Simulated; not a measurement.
We consider fcc Cu, described by r²SCAN (PAW).

Settings: plane-wave cutoff 600 eV, 30×30×30 k mesh, Fermi–Dirac smearing of the program's default width, no spin polarisation, scalar-relativistic PAW data made under PBE.

Computed at the level's own relaxed cell.

```xyz
1
Lattice="0.0000 1.7884 1.7884 1.7884 0.0000 1.7884 1.7884 1.7884 0.0000" Properties=species:S:1:pos:R:3 pbc="T T T"
Cu     0.0000     0.0000     0.0000
```

**Question.** Give the elastic tensor (Voigt notation, GPa, ions relaxed, in the Cartesian axes of the cell as printed).

**Answer.** 
```
  202.2   142.9   142.9     0.0     0.0     0.0
  142.9   202.2   142.9     0.0     0.0     0.0
  142.9   142.9   202.2     0.0     0.0     0.0
    0.0     0.0     0.0    93.7     0.0     0.0
    0.0     0.0     0.0     0.0    93.7     0.0
    0.0     0.0     0.0     0.0     0.0    93.7
```

Measured, for comparison: elastic constant C11 176 GPa, elastic constant C12 125 GPa, elastic constant C44 81.8 GPa (0 K, extrapolated to 0 K; zero-point effects included; as tabulated in Malica and Corso (2021), arXiv:2109.00459). Computed less measured: elastic constant C11 +15 %, elastic constant C12 +14 %, elastic constant C44 +15 %.

The computed numbers hold no vibrational or temperature effects.
